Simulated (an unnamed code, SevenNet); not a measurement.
## How well does each level of theory give the lattice constant a of 1T (CdI2-type) PtSe2?

Reference value: 3.727 Å (measured, temperature not stated, no zero-point or thermal correction; as tabulated in Björkman (2014), arXiv:1406.2436).

| level (code) | value (Å) | difference (%) |
|---|---|---|
| SevenNet-l3i5 | 3.745 | +0.48 |
| LDA (unnamed code) | 3.741 | +0.38 |
| PBE (unnamed code) | 3.752 | +0.67 |
| PBEsol+SOC (unnamed code) | 3.757 | +0.80 |
| PBE-D3(BJ) (unnamed code) | 3.772 | +1.21 |
| PBE-D4 (unnamed code) | 3.773 | +1.23 |
| rVV10 (unnamed code) | 3.826 | +2.66 |
| r²SCAN+SOC (unnamed code) | 3.716 | -0.30 |
| r²SCAN-D4 (unnamed code) | 3.725 | -0.05 |
| B3LYP (VWN-RPA form) (unnamed code) | 3.756 | +0.78 |
| HSE06 (unnamed code) | 3.695 | -0.86 |
| PBE0-D4 (unnamed code) | 3.713 | -0.38 |

Leaving aside SevenNet-l3i5 (doubt noted below): The reference's temperature isn't stated, so close values are not ranked against it. Off by more than 1.25 %, or 1.75 % on the side where a correction would as a rule narrow the miss (bounds picked here): rVV10 (+2.66 %).

The reference isn't brought to a static lattice, while the calculations are for one, so the differences are not the levels' errors alone.  Density-functional levels without +SOC have no spin–orbit coupling. SevenNet-l3i5: the layers lie far apart (c = 6.50 Å), much as under PBE (6.47 Å). SevenNet-l3i5: the cell moved over 20 % in volume from its start. LDA: LDA has no dispersion term either, though it tends to give short spacings of layers, chains or molecules. PBE, r²SCAN+SOC, HSE06, B3LYP (VWN-RPA form): the layers drift apart (c = 6.47, 5.85, 6.56 and 9.10 Å, against 4.82 Å under PBE-D3(BJ)), so a is that of weakly coupled layers, and a small miss in a doesn't mean that the crystal is described well. r²SCAN-D4: even with a dispersion term the layers lie well farther apart (c = 5.38 Å) than under PBE-D3(BJ), so its small miss in a doesn't show that the whole cell is right either. PBE, PBEsol+SOC, r²SCAN+SOC, B3LYP (VWN-RPA form), HSE06: the cell comes from a level without a dispersion term, which matters for the spacing of layers, chains or molecules. PBE0-D4: exact exchange on metals is sensitive to the k mesh and can open a false gap. PBE0-D4: the run warned that the count of filled bands differs between k points. Cutoffs and k meshes differ between the levels. The unnamed code's density-functional and Hartree–Fock values are scalar-relativistic unless marked +SOC, with PAW data made under PBE.

Machine-learned potentials (SevenNet-l3i5) are trained on DFT data: a solid inside that data is no test of them.

Differences are worked out from the printed values.

The unnamed code is a first-principles code.
